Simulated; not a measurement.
In DFT-PBE with PAW potentials, AlRu in the CsCl type structure (Pm-3m) relaxes to a = 3.004 Å. Its formation energy from the elements is -0.64 eV/atom, with no fitted shifts.

Electronic character: metallic (no gap). Gap from PBE with spin–orbit coupling: none (metallic).

The bulk modulus is 203 GPa. The relaxed-ion elastic constants in GPa are C11 = 316, C12 = 147, C44 = 125. The elastic constants imply a Debye temperature near 514 K. The phonon dispersion is stable (no imaginary branch). The highest mode at Γ lies at 307 cm⁻¹. Bader charges are Al +1.91, Ru -1.91 e.

Measured, for comparison: ΔH_f (eV/atom) -0.64 [room temperature; 298 K; as given in Amanda Wang, Ryan Kingsbury, Matthew McDermott et al., Scientific Reports (2021), doi:10.1038/s41598-021-94550-5] against -0.64. The calculation is for a static lattice.

The cell was relaxed with PBE under the symmetry of its start. The run is not spin-polarised. As this level gives no gap, shear constants depend on the k-mesh and smearing (Fermi–Dirac, 0.1 eV here). As this level gives no gap, phonon frequencies hold no LO–TO term and depend on the k-mesh and smearing (Fermi–Dirac, 0.1 eV here). The references are the lowest solids computed at this level, not always the standard phases. Scalar-relativistic: spin–orbit coupling is off unless named, which matters more the heavier the elements.

Potentials: the later of the program's two PAW sets.
